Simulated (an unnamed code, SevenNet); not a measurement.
# Rock-salt ScN, lattice constant a

Reference value: 4.501 Å (measured, room temperature, no zero-point or thermal correction, our sources range from 4.500 to 4.520; as tabulated in Ekuma et al. (2012), arXiv:1206.4277).

**Question.** What do SevenNet-0, LDA, BLYP, PBE, PBE-D3(BJ), PBEsol-D3(BJ), r²SCAN, HSE06, HSE06-D3(BJ), r²SCAN0, r²SCANh, Hartree–Fock give, and how far is each from the reference?

**Answer.** 
| level (code) | value (Å) | difference (%) |
|---|---|---|
| SevenNet-0 | 4.512 | +0.24 |
| LDA (unnamed code) | 4.428 | -1.62 |
| BLYP (unnamed code) | 4.552 | +1.13 |
| PBE (unnamed code) | 4.511 | +0.22 |
| PBE-D3(BJ) (unnamed code) | 4.471 | -0.67 |
| PBEsol-D3(BJ) (unnamed code) | 4.431 | -1.56 |
| r²SCAN (unnamed code) | 4.498 | -0.07 |
| HSE06 (unnamed code) | 4.489 | -0.27 |
| HSE06-D3(BJ) (unnamed code) | 4.441 | -1.33 |
| r²SCAN0 (unnamed code) | 4.485 | -0.36 |
| r²SCANh (unnamed code) | 4.493 | -0.18 |
| Hartree–Fock (unnamed code) | 4.562 | +1.36 |

The reference is not for a static lattice or low temperature, so close values are not ranked against it. Off by more than 1.25 %, or 1.75 % on the side where a correction would as a rule narrow the miss (bounds picked here): Hartree–Fock (+1.36 %).

The measured value isn't corrected to a static lattice, so vibrations enter the comparison. A static lattice is as a rule a little smaller than the measured one.  Cutoffs and k meshes differ between the levels. The unnamed code's density-functional and Hartree–Fock values are scalar-relativistic unless marked +SOC, with PAW data made under PBE.

Machine-learned potentials (SevenNet-0) are trained on DFT data: a solid inside that data is no test of them.

Differences are worked out from the printed values.

The unnamed code is a program for electronic structure.
